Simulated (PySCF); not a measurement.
# SOF₂: electronic excitations at several levels of theory

Aim: compute the electronic excitations of SOF₂ (`O=S(F)F`) at several levels, and see how far they spread and what each costs.

The runs use PySCF 2.14.0, with density-fitted response routines of our own; the level of theory stands in each step. All values are computed, except where a source is named. Atoms are numbered from 0 throughout.

**The experiment to reproduce.**

From NIST CCCBDB Release 22 (SRD 101), experimental polarizabilities, for the gas: polarisability 3.927 Å³.

The runs below are set against these values where they give the same quantity.

### Step 1. The starting structure

4 atoms, charge 0, multiplicity 1; geometry from: MMFF94s.

Bonds of the start (Å): O0–S1 1.50, S1–F2 1.59, S1–F3 1.59.

### Step 2. Geometry optimisation at PBE0-D3(BJ)/def2-SVP

The job: settings as JSON, then the geometry in Å.

```
{"job": {"xc": "PBE0", "basis": "def2-SVP", "d3": "d3bj", "grid": 1, "kind": "geom"}, "charge": 0, "multiplicity": 1}
O      1.306439    -0.150753    -0.308012
S      0.085717     0.008634     0.548980
F     -0.565925     1.279331    -0.159809
F     -0.826231    -1.137212    -0.081160
```

On the command line:

```bash
$ OMP_NUM_THREADS=1 python probes_run.py task.json out
```

The driver reads the jobs from task.json and runs them one after another.

The program printed:

```text
step   0  E = -672.29192364  max force = 0.082467
step   1  E = -672.29554848  max force = 0.061948
step   2  E = -672.30199315  max force = 0.020454
step   3  E = -672.30351766  max force = 0.004864
step   4  E = -672.30382625  max force = 0.001647
step   5  E = -672.30383236  max force = 0.000690
step   6  E = -672.30383377  max force = 0.000214
optimisation converged
```

Run time: 4.7 s. Hardware: 1 thread of Intel Xeon 6975P-C, shared host.

Along the way:

```csv
step,energy from step 0 (eV),largest force component (eV/Å)
0,0.0000,4.2406
1,-0.0986,3.1855
2,-0.2740,1.0518
3,-0.3155,0.2501
4,-0.3239,0.0847
5,-0.3241,0.0355
6,-0.3241,0.0110
```

Close pairs (by a distance rule), those that changed most:

```csv
bond,before (Å),after (Å),change (Å)
O0–S1,1.500,1.437,-0.063
S1–F3,1.594,1.617,+0.022
S1–F2,1.594,1.616,+0.022
```

The final coordinates are the input of the step that follows.

```csv
at the end point,value
point group (found at 0.08 Å tolerance),Cs
"rotational constants (GHz, main isotopes)","8.297, 8.061, 4.780"
dipole moment (D),1.85
```

### Step 3. Excited states and response: HF/def2-SVPD

The job: settings as JSON, then the geometry in Å.

```
{"job": {"kind": "uv", "xc": "HF", "basis": "def2-SVPD", "ip": true}, "charge": 0, "multiplicity": 1}
O      1.263712    -0.563775     0.239551
S      0.055965     0.172683     0.490616
F     -0.150401     1.169473    -0.764889
F     -1.169277    -0.778381     0.034720
```

Level: TDDFT HF/def2-SVPD, vertical, gas phase, core orbitals frozen in the response.

The program printed:

```text
final grid: 46168 points
cycle   1  E = -670.7201541945  dE =  7.806e-01  |g| = 8.400e-01  |ddm| = 2.548e+00
cycle   2  E = -670.8038314072  dE = -8.368e-02  |g| = 5.750e-01  |ddm| = 1.202e+00
cycle   3  E = -670.8650819940  dE = -6.125e-02  |g| = 8.394e-02  |ddm| = 4.961e-01
cycle   4  E = -670.8666080981  dE = -1.526e-03  |g| = 2.670e-02  |ddm| = 8.697e-02
cycle   5  E = -670.8668729918  dE = -2.649e-04  |g| = 1.180e-02  |ddm| = 5.034e-02
cycle   6  E = -670.8669174057  dE = -4.441e-05  |g| = 3.091e-03  |ddm| = 1.693e-02
cycle   7  E = -670.8669269086  dE = -9.503e-06  |g| = 6.797e-04  |ddm| = 1.278e-02
cycle   8  E = -670.8669272793  dE = -3.707e-07  |g| = 1.405e-04  |ddm| = 2.147e-03
cycle   9  E = -670.8669272960  dE = -1.673e-08  |g| = 4.049e-05  |ddm| = 4.109e-04
cycle  10  E = -670.8669272976  dE = -1.586e-09  |g| = 1.441e-05  |ddm| = 9.938e-05
cycle  11  E = -670.8669272979  dE = -2.212e-10  |g| = 4.425e-06  |ddm| = 4.264e-05
converged SCF energy = -670.8669272979

Static polarisability (au): isotropic 24.266, principal 20.403 24.737 27.660

Singlet excitations
state   eV       nm        f      main configurations
  1   7.2441    171.2   0.05049   H->L 0.64, H->L+4 0.30
  2   8.8687    139.8   0.02720   H->L+5 0.32, H-1->L 0.22, H->L+2 0.18
  3   9.8186    126.3   0.01379   H-2->L 0.60, H-2->L+4 0.30
  4   9.9749    124.3   0.17279   H-1->L 0.36, H-1->L+4 0.17, H->L+1 0.12
  5  10.4250    118.9   0.00002   H-1->L+5 0.46, H-1->L+2 0.26, H-1->L+1 0.16
  6  10.5799    117.2   0.13581   H->L+10 0.26, H->L+2 0.19, H->L+3 0.18
  7  11.0047    112.7   0.05695   H->L+1 0.48, H->L+3 0.23
  8  11.6904    106.1   0.06439   H-1->L+3 0.27, H-1->L+10 0.22, H-1->L+12 0.13
  9  11.7444    105.6   0.04747   H-2->L+5 0.37, H-2->L+2 0.13, H-2->L+1 0.11
 10  12.1118    102.4   0.01040   H->L+4 0.59, H->L 0.30

Triplet excitations (Tamm-Dancoff, eV): 5.5636 7.0020 7.4612 8.9091
Vertical ionisation energy (delta-SCF) = 11.6535 eV
```

Wall time 1.4 s (1 thread of Intel Xeon 6975P-C, shared host).

The orbitals next to the gap, with their largest atomic shares:

```csv
orbital,eV,atoms
HOMO−3,-18.75,"F3 49 %, F2 49 %"
HOMO−2,-16.76,"O0 51 %, S1 22 %, F3 14 %"
HOMO−1,-15.44,"O0 72 %, S1 11 %, F3 8 %"
HOMO,-13.85,"O0 45 %, S1 34 %, F3 11 %"
LUMO,1.65,"S1 73 %, O0 11 %, F3 8 %"
LUMO+1,1.95,"S1 91 %, O0 5 %"
LUMO+2,2.16,"S1 84 %, F2 6 %, F3 6 %"
```

With each of the 10 states as a Gaussian band of 0.4 eV half-width at 1/e, the curve within the window shown has maxima at 171 nm (ε 2,000), 140 nm (ε 1,100), 124 nm (ε 8,100), 106 nm (ε 4,800) L/(mol cm). Beyond the last state computed it falls off for lack of states. The curve at chosen wavelengths:

```
 nm  ε (L/mol/cm)
100           498
103          2763
107          4448
110          3106
114          5363
117          6943
121          7399
124          8098
128          4711
131          1750
134           782
138          1035
141          1065
145           585
148           244
152            58
155            68
158           212
162           718
165          1296
169          1938
172          2028
176          1594
179          1088
183           517
186           253
```

Ground-state properties from the same run:

```csv
property,computed,measured
dipole moment (D),2.20,–
polarisability (Å³),3.60,3.93
HOMO–LUMO gap (eV),15.50,–
−ε(HOMO) (eV),13.85,–
```

Measured: gas; NIST CCCBDB Release 22 (SRD 101), experimental polarizabilities.

### Step 4. TDDFT and polarisability: LDA/def2-SVPD

The job: settings as JSON, then the geometry in Å.

```
{"job": {"kind": "uv", "xc": "LDA", "basis": "def2-SVPD", "ip": true}, "charge": 0, "multiplicity": 1}
O      1.263712    -0.563775     0.239551
S      0.055965     0.172683     0.490616
F     -0.150401     1.169473    -0.764889
F     -1.169277    -0.778381     0.034720
```

Method: TDDFT LDA/def2-SVPD, vertical, gas phase, core orbitals frozen in the response.

The program printed:

```text
coarse grid: 4888 points
cycle   1  E = -669.3727658228  dE =  8.803e-01  |g| = 1.000e+00  |ddm| = 2.558e+00
cycle   2  E = -667.1676414389  dE =  2.205e+00  |g| = 3.205e+00  |ddm| = 3.262e+00
cycle   3  E = -669.4412406265  dE = -2.274e+00  |g| = 8.353e-01  |ddm| = 2.890e+00
cycle   4  E = -669.5652330634  dE = -1.240e-01  |g| = 1.831e-01  |ddm| = 6.950e-01
cycle   5  E = -669.5707421163  dE = -5.509e-03  |g| = 3.732e-02  |ddm| = 1.652e-01
cycle   6  E = -669.5710796660  dE = -3.375e-04  |g| = 1.016e-02  |ddm| = 4.365e-02
cycle   7  E = -669.5711023284  dE = -2.266e-05  |g| = 2.557e-03  |ddm| = 1.083e-02
cycle   8  E = -669.5711031950  dE = -8.666e-07  |g| = 1.387e-03  |ddm| = 2.330e-03
final grid: 46168 points
cycle   9  E = -669.6261534897  dE = -3.598e-06  |g| = 4.896e-03  |ddm| = 1.011e-02
cycle  10  E = -669.6261283215  dE =  2.517e-05  |g| = 1.295e-02  |ddm| = 1.229e-02
cycle  11  E = -669.6261573944  dE = -2.907e-05  |g| = 1.303e-03  |ddm| = 9.128e-03
cycle  12  E = -669.6261576647  dE = -2.703e-07  |g| = 4.972e-04  |ddm| = 1.169e-03
cycle  13  E = -669.6261577081  dE = -4.337e-08  |g| = 2.028e-04  |ddm| = 5.035e-04
cycle  14  E = -669.6261577150  dE = -6.894e-09  |g| = 3.578e-05  |ddm| = 1.522e-04
cycle  15  E = -669.6261577152  dE = -2.522e-10  |g| = 3.646e-06  |ddm| = 3.324e-05
converged SCF energy = -669.6261577152

Static polarisability (au): isotropic 28.062, principal 24.027 28.185 31.973

Singlet excitations
state   eV       nm        f      main configurations
  1   6.2583    198.1   0.02320   H->L 0.94
  2   7.2004    172.2   0.00535   H->L+1 0.49, H-1->L 0.49
  3   7.7140    160.7   0.01031   H-2->L 0.89
  4   8.1121    152.8   0.06409   H->L+1 0.30, H-1->L 0.26, H-4->L 0.14
  5   8.1165    152.8   0.01356   H-1->L+1 0.80
  6   8.3719    148.1   0.00140   H-3->L 0.86, H-2->L+1 0.10
  7   8.7493    141.7   0.06466   H->L+2 0.93
  8   8.9244    138.9   0.01378   H->L+3 0.93
  9   8.9779    138.1   0.04430   H-2->L+1 0.60, H-4->L 0.30
 10   9.2867    133.5   0.06497   H-4->L 0.44, H-2->L+1 0.15, H-1->L 0.10

Triplet excitations (Tamm-Dancoff, eV): 5.3068 6.2888 6.4517 7.1371
Vertical ionisation energy (delta-SCF) = 12.7046 eV
Vertical electron affinity (delta-SCF) = -0.4099 eV
```

Run time: 7.6 s. Hardware: 1 thread of Intel Xeon 6975P-C, shared host.

In short: HOMO -8.64 eV, LUMO -2.99 eV; lowest singlet 6.26 eV.

### Step 5. TDDFT and polarisability: PBE/def2-SVPD

The job: settings as JSON, then the geometry in Å.

```
{"job": {"kind": "uv", "xc": "PBE", "basis": "def2-SVPD", "ip": true}, "charge": 0, "multiplicity": 1}
O      1.263712    -0.563775     0.239551
S      0.055965     0.172683     0.490616
F     -0.150401     1.169473    -0.764889
F     -1.169277    -0.778381     0.034720
```

With the program's defaults for keys left out, this is: TDDFT PBE/def2-SVPD, vertical, gas phase, core orbitals frozen in the response.

The program printed:

```text
coarse grid: 4888 points
cycle   1  E = -672.0264328888  dE =  8.920e-01  |g| = 1.034e+00  |ddm| = 2.551e+00
cycle   2  E = -669.8683708222  dE =  2.158e+00  |g| = 3.189e+00  |ddm| = 3.241e+00
cycle   3  E = -672.1001532659  dE = -2.232e+00  |g| = 8.493e-01  |ddm| = 2.879e+00
cycle   4  E = -672.2307515864  dE = -1.306e-01  |g| = 1.779e-01  |ddm| = 7.134e-01
cycle   5  E = -672.2361229939  dE = -5.371e-03  |g| = 3.601e-02  |ddm| = 1.708e-01
cycle   6  E = -672.2364423236  dE = -3.193e-04  |g| = 9.720e-03  |ddm| = 4.376e-02
cycle   7  E = -672.2364634130  dE = -2.109e-05  |g| = 2.199e-03  |ddm| = 1.025e-02
cycle   8  E = -672.2364640904  dE = -6.774e-07  |g| = 1.144e-03  |ddm| = 2.079e-03
final grid: 46168 points
cycle   9  E = -672.3359903404  dE = -1.096e-05  |g| = 8.106e-03  |ddm| = 2.887e-02
cycle  10  E = -672.3359199296  dE =  7.041e-05  |g| = 2.074e-02  |ddm| = 1.904e-02
cycle  11  E = -672.3359985933  dE = -7.866e-05  |g| = 4.263e-03  |ddm| = 1.646e-02
cycle  12  E = -672.3360019356  dE = -3.342e-06  |g| = 1.271e-03  |ddm| = 3.905e-03
cycle  13  E = -672.3360022205  dE = -2.850e-07  |g| = 2.286e-04  |ddm| = 1.056e-03
cycle  14  E = -672.3360022283  dE = -7.790e-09  |g| = 1.175e-04  |ddm| = 2.209e-04
cycle  15  E = -672.3360022309  dE = -2.580e-09  |g| = 6.545e-06  |ddm| = 8.681e-05
cycle  16  E = -672.3360022309  dE = -1.114e-11  |g| = 1.744e-06  |ddm| = 9.423e-06
converged SCF energy = -672.3360022309

Static polarisability (au): isotropic 28.177, principal 24.133 28.307 32.091

Singlet excitations
state   eV       nm        f      main configurations
  1   6.2490    198.4   0.02368   H->L 0.94
  2   7.1714    172.9   0.00507   H-1->L 0.50, H->L+1 0.48
  3   7.7102    160.8   0.01053   H-2->L 0.90
  4   8.0971    153.1   0.00471   H-1->L+1 0.92
  5   8.1076    152.9   0.07379   H->L+1 0.35, H-1->L 0.29, H-4->L 0.15
  6   8.3507    148.5   0.00159   H-3->L 0.86, H-2->L+1 0.09
  7   8.6311    143.6   0.05328   H->L+2 0.93
  8   8.7042    142.4   0.03836   H->L+3 0.94
  9   8.9611    138.4   0.04817   H-2->L+1 0.59, H-4->L 0.31
 10   9.2146    134.6   0.05094   H-4->L 0.44, H-2->L+1 0.19, H-1->L 0.09

Triplet excitations (Tamm-Dancoff, eV): 5.2005 6.1977 6.3201 7.0417
Vertical ionisation energy (delta-SCF) = 12.4122 eV
Vertical electron affinity (delta-SCF) = -0.5234 eV
```

Run time: 12 s. Hardware: 1 thread of Intel Xeon 6975P-C, shared host; peak memory 0.36 GiB.

Key values: HOMO -8.44 eV, LUMO -2.74 eV; lowest singlet 6.25 eV.

### Step 6. Excited states and response: B3LYP/def2-SVPD

The job: settings as JSON, then the geometry in Å.

```
{"job": {"kind": "uv", "xc": "B3LYP", "basis": "def2-SVPD", "ip": true}, "charge": 0, "multiplicity": 1}
O      1.263712    -0.563775     0.239551
S      0.055965     0.172683     0.490616
F     -0.150401     1.169473    -0.764889
F     -1.169277    -0.778381     0.034720
```

With the program's defaults for keys left out, this is: TDDFT B3LYP/def2-SVPD, vertical, gas phase, core orbitals frozen in the response.

The program printed:

```text
coarse grid: 4888 points
cycle   1  E = -672.4835228792  dE =  8.799e-01  |g| = 1.019e+00  |ddm| = 2.498e+00
cycle   2  E = -671.5180335110  dE =  9.655e-01  |g| = 2.396e+00  |ddm| = 2.489e+00
cycle   3  E = -672.6404378357  dE = -1.122e+00  |g| = 4.901e-01  |ddm| = 1.958e+00
cycle   4  E = -672.6830283191  dE = -4.259e-02  |g| = 1.130e-01  |ddm| = 4.018e-01
cycle   5  E = -672.6851428187  dE = -2.114e-03  |g| = 1.804e-02  |ddm| = 9.404e-02
cycle   6  E = -672.6852091029  dE = -6.628e-05  |g| = 3.614e-03  |ddm| = 1.632e-02
cycle   7  E = -672.6852121389  dE = -3.036e-06  |g| = 6.195e-04  |ddm| = 4.700e-03
final grid: 46168 points
cycle   8  E = -672.7591191691  dE = -5.793e-06  |g| = 3.513e-03  |ddm| = 1.260e-02
cycle   9  E = -672.7591159758  dE =  3.193e-06  |g| = 5.633e-03  |ddm| = 5.222e-03
cycle  10  E = -672.7591211243  dE = -5.148e-06  |g| = 3.720e-04  |ddm| = 3.446e-03
cycle  11  E = -672.7591211539  dE = -2.965e-08  |g| = 4.761e-05  |ddm| = 4.399e-04
cycle  12  E = -672.7591211540  dE = -1.171e-10  |g| = 4.543e-05  |ddm| = 6.693e-05
cycle  13  E = -672.7591211544  dE = -3.713e-10  |g| = 1.038e-05  |ddm| = 3.886e-05
converged SCF energy = -672.7591211544

Static polarisability (au): isotropic 27.082, principal 23.041 27.256 30.950

Singlet excitations
state   eV       nm        f      main configurations
  1   6.4086    193.5   0.02678   H->L 0.95
  2   7.4876    165.6   0.00788   H->L+1 0.52, H-1->L 0.46
  3   8.1895    151.4   0.01223   H-2->L 0.92
  4   8.4933    146.0   0.00112   H-1->L+1 0.95
  5   8.6171    143.9   0.11202   H-1->L 0.39, H->L+1 0.38
  6   9.0470    137.0   0.05840   H->L+3 0.81, H-3->L 0.12
  7   9.1568    135.4   0.01433   H-3->L 0.79, H->L+3 0.09
  8   9.2572    133.9   0.03602   H->L+2 0.89
  9   9.5163    130.3   0.05106   H-2->L+1 0.60, H-4->L 0.23
 10   9.9076    125.1   0.01903   H-4->L 0.67, H-2->L+1 0.16

Triplet excitations (Tamm-Dancoff, eV): 5.3201 6.3854 6.5785 7.4417
Vertical ionisation energy (delta-SCF) = 12.7050 eV
Vertical electron affinity (delta-SCF) = -0.4351 eV
```

Run time: 7.2 s. Hardware: 1 thread of Intel Xeon 6975P-C, shared host; peak memory 0.41 GiB.

Key values: HOMO -9.77 eV, LUMO -2.06 eV; lowest singlet 6.41 eV.

### Step 7. TDDFT and polarisability: PBE0/def2-SVPD

The job: settings as JSON, then the geometry in Å.

```
{"job": {"kind": "uv", "xc": "PBE0", "basis": "def2-SVPD", "ip": true}, "charge": 0, "multiplicity": 1}
O      1.263712    -0.563775     0.239551
S      0.055965     0.172683     0.490616
F     -0.150401     1.169473    -0.764889
F     -1.169277    -0.778381     0.034720
```

With the program's defaults for keys left out, this is: TDDFT PBE0/def2-SVPD, vertical, gas phase, core orbitals frozen in the response.

The program printed:

```text
coarse grid: 4888 points
cycle   1  E = -672.0901594235  dE =  8.562e-01  |g| = 9.486e-01  |ddm| = 2.545e+00
cycle   2  E = -671.4446540708  dE =  6.455e-01  |g| = 2.033e+00  |ddm| = 2.212e+00
cycle   3  E = -672.2387972227  dE = -7.941e-01  |g| = 3.823e-01  |ddm| = 1.664e+00
cycle   4  E = -672.2650423474  dE = -2.625e-02  |g| = 8.521e-02  |ddm| = 3.173e-01
cycle   5  E = -672.2662527993  dE = -1.210e-03  |g| = 1.483e-02  |ddm| = 7.518e-02
cycle   6  E = -672.2662948086  dE = -4.201e-05  |g| = 2.329e-03  |ddm| = 1.280e-02
cycle   7  E = -672.2662961336  dE = -1.325e-06  |g| = 4.097e-04  |ddm| = 3.291e-03
final grid: 46168 points
cycle   8  E = -672.3415187709  dE = -1.118e-05  |g| = 4.317e-03  |ddm| = 2.193e-02
cycle   9  E = -672.3415109022  dE =  7.869e-06  |g| = 7.694e-03  |ddm| = 8.222e-03
cycle  10  E = -672.3415219138  dE = -1.101e-05  |g| = 1.426e-03  |ddm| = 6.124e-03
cycle  11  E = -672.3415223131  dE = -3.993e-07  |g| = 1.350e-04  |ddm| = 1.309e-03
cycle  12  E = -672.3415223151  dE = -2.034e-09  |g| = 8.520e-05  |ddm| = 1.474e-04
cycle  13  E = -672.3415223164  dE = -1.294e-09  |g| = 8.422e-06  |ddm| = 6.213e-05
cycle  14  E = -672.3415223164  dE = -1.228e-11  |g| = 4.851e-06  |ddm| = 1.221e-05
converged SCF energy = -672.3415223164

Static polarisability (au): isotropic 26.734, principal 22.758 26.922 30.522

Singlet excitations
state   eV       nm        f      main configurations
  1   6.4843    191.2   0.02850   H->L 0.95
  2   7.6356    162.4   0.00947   H->L+1 0.54, H-1->L 0.44
  3   8.3323    148.8   0.01248   H-2->L 0.93
  4   8.6804    142.8   0.00089   H-1->L+1 0.95
  5   8.7732    141.3   0.12177   H-1->L 0.41, H->L+1 0.37
  6   9.2176    134.5   0.06698   H->L+3 0.85
  7   9.3642    132.4   0.01126   H-3->L 0.85
  8   9.5056    130.4   0.03151   H->L+2 0.89
  9   9.6887    128.0   0.05052   H-2->L+1 0.60, H-4->L 0.22
 10  10.1428    122.2   0.01489   H-4->L 0.69, H-2->L+1 0.15

Triplet excitations (Tamm-Dancoff, eV): 5.2872 6.4276 6.6112 7.5311
Vertical ionisation energy (delta-SCF) = 12.6520 eV
Vertical electron affinity (delta-SCF) = -0.4952 eV
```

Run time: 7.8 s. Hardware: 1 thread of Intel Xeon 6975P-C, shared host; peak memory 0.41 GiB.

In short: HOMO -9.99 eV, LUMO -1.78 eV; lowest singlet 6.48 eV.

### Step 8. TDDFT and polarisability: BHandHLYP/def2-SVPD

The job: settings as JSON, then the geometry in Å.

```
{"job": {"kind": "uv", "xc": "BHandHLYP", "basis": "def2-SVPD", "ip": true}, "charge": 0, "multiplicity": 1}
O      1.263712    -0.563775     0.239551
S      0.055965     0.172683     0.490616
F     -0.150401     1.169473    -0.764889
F     -1.169277    -0.778381     0.034720
```

Level: TDDFT BHandHLYP/def2-SVPD, vertical, gas phase, core orbitals frozen in the response.

The program printed:

```text
coarse grid: 4888 points
cycle   1  E = -672.3981429199  dE =  8.392e-01  |g| = 9.286e-01  |ddm| = 2.494e+00
cycle   2  E = -672.2132324435  dE =  1.849e-01  |g| = 1.367e+00  |ddm| = 1.737e+00
cycle   3  E = -672.5603275929  dE = -3.471e-01  |g| = 1.940e-01  |ddm| = 1.083e+00
cycle   4  E = -672.5668665951  dE = -6.539e-03  |g| = 5.393e-02  |ddm| = 1.576e-01
cycle   5  E = -672.5673754777  dE = -5.089e-04  |g| = 1.101e-02  |ddm| = 5.136e-02
cycle   6  E = -672.5674014668  dE = -2.599e-05  |g| = 1.527e-03  |ddm| = 1.092e-02
cycle   7  E = -672.5674029016  dE = -1.435e-06  |g| = 4.400e-04  |ddm| = 4.263e-03
final grid: 46168 points
cycle   8  E = -672.6148202856  dE = -2.530e-06  |g| = 2.192e-03  |ddm| = 8.521e-03
cycle   9  E = -672.6148198140  dE =  4.716e-07  |g| = 2.811e-03  |ddm| = 2.926e-03
cycle  10  E = -672.6148210845  dE = -1.271e-06  |g| = 2.469e-04  |ddm| = 1.742e-03
cycle  11  E = -672.6148210942  dE = -9.689e-09  |g| = 1.215e-04  |ddm| = 2.359e-04
cycle  12  E = -672.6148210973  dE = -3.089e-09  |g| = 2.052e-05  |ddm| = 1.269e-04
cycle  13  E = -672.6148210974  dE = -1.362e-10  |g| = 3.902e-06  |ddm| = 2.684e-05
converged SCF energy = -672.6148210974

Static polarisability (au): isotropic 25.725, principal 21.742 26.005 29.428

Singlet excitations
state   eV       nm        f      main configurations
  1   6.7046    184.9   0.03400   H->L 0.94
  2   8.0150    154.7   0.01266   H->L+1 0.52, H-1->L 0.41
  3   8.8415    140.2   0.01365   H-2->L 0.92
  4   9.1894    134.9   0.08967   H-1->L+1 0.34, H-1->L 0.27, H->L+1 0.22
  5   9.1936    134.9   0.05788   H-1->L+1 0.53, H-1->L 0.17, H->L+1 0.14
  6   9.6691    128.2   0.08854   H->L+3 0.70, H->L+6 0.18
  7  10.0317    123.6   0.03950   H->L+2 0.86
  8  10.3190    120.2   0.00973   H-3->L 0.41, H-2->L+1 0.36
  9  10.3857    119.4   0.04951   H-3->L 0.51, H-2->L+1 0.25
 10  10.7593    115.2   0.03255   H-1->L+3 0.45, H-3->L+1 0.16, H-1->L+6 0.13

Triplet excitations (Tamm-Dancoff, eV): 5.4457 6.6692 6.9248 8.0020
Vertical ionisation energy (delta-SCF) = 12.6996 eV
```

Wall time 5.8 s (1 thread of Intel Xeon 6975P-C, shared host); peak memory 0.41 GiB.

In short: HOMO -11.51 eV, LUMO -0.77 eV; lowest singlet 6.70 eV.

### Step 9. TDDFT and polarisability: CAM-B3LYP/def2-SVPD

The job: settings as JSON, then the geometry in Å.

```
{"job": {"kind": "uv", "xc": "CAM-B3LYP", "basis": "def2-SVPD", "ip": true}, "charge": 0, "multiplicity": 1}
O      1.263712    -0.563775     0.239551
S      0.055965     0.172683     0.490616
F     -0.150401     1.169473    -0.764889
F     -1.169277    -0.778381     0.034720
```

Method: TDDFT CAM-B3LYP/def2-SVPD, vertical, gas phase, core orbitals frozen in the response.

The program printed:

```text
coarse grid: 4888 points
cycle   1  E = -672.4229657152  dE =  8.475e-01  |g| = 9.884e-01  |ddm| = 2.453e+00
cycle   2  E = -672.1198822272  dE =  3.031e-01  |g| = 1.632e+00  |ddm| = 1.927e+00
cycle   3  E = -672.6048056877  dE = -4.849e-01  |g| = 2.395e-01  |ddm| = 1.238e+00
cycle   4  E = -672.6143685852  dE = -9.563e-03  |g| = 6.772e-02  |ddm| = 1.858e-01
cycle   5  E = -672.6151052202  dE = -7.366e-04  |g| = 1.182e-02  |ddm| = 5.339e-02
cycle   6  E = -672.6151311366  dE = -2.592e-05  |g| = 1.446e-03  |ddm| = 1.016e-02
cycle   7  E = -672.6151320539  dE = -9.173e-07  |g| = 3.863e-04  |ddm| = 3.079e-03
final grid: 46168 points
cycle   8  E = -672.6896580452  dE = -4.842e-06  |g| = 2.880e-03  |ddm| = 9.973e-03
cycle   9  E = -672.6896569519  dE =  1.093e-06  |g| = 3.947e-03  |ddm| = 3.711e-03
cycle  10  E = -672.6896593605  dE = -2.409e-06  |g| = 3.278e-04  |ddm| = 2.265e-03
cycle  11  E = -672.6896593756  dE = -1.511e-08  |g| = 1.750e-04  |ddm| = 3.090e-04
cycle  12  E = -672.6896593814  dE = -5.813e-09  |g| = 3.529e-05  |ddm| = 1.651e-04
cycle  13  E = -672.6896593817  dE = -3.265e-10  |g| = 3.974e-06  |ddm| = 3.901e-05
converged SCF energy = -672.6896593817

Static polarisability (au): isotropic 26.811, principal 22.758 27.016 30.660

Singlet excitations
state   eV       nm        f      main configurations
  1   6.4964    190.9   0.02894   H->L 0.94
  2   7.6735    161.6   0.01001   H->L+1 0.52, H-1->L 0.43
  3   8.4283    147.1   0.01264   H-2->L 0.91
  4   8.7558    141.6   0.00086   H-1->L+1 0.88
  5   8.8274    140.5   0.12657   H-1->L 0.42, H->L+1 0.36
  6   9.2684    133.8   0.06947   H->L+3 0.78, H->L+6 0.14
  7   9.5798    129.4   0.03707   H->L+2 0.85, H-2->L+1 0.10
  8   9.5968    129.2   0.00228   H-3->L 0.85
  9   9.8657    125.7   0.06845   H-2->L+1 0.54, H-4->L 0.15, H-3->L 0.09
 10  10.3293    120.0   0.02452   H-1->L+3 0.36, H-3->L+1 0.24, H-5->L 0.18

Triplet excitations (Tamm-Dancoff, eV): 5.3528 6.5049 6.6984 7.6506
Vertical ionisation energy (delta-SCF) = 12.8186 eV
Vertical electron affinity (delta-SCF) = -0.4405 eV
```

It took 9.1 s on 1 thread of Intel Xeon 6975P-C, shared host; peak memory 0.42 GiB.

This run: HOMO -11.46 eV, LUMO -0.66 eV; lowest singlet 6.50 eV.

[end of part 1 of 2]
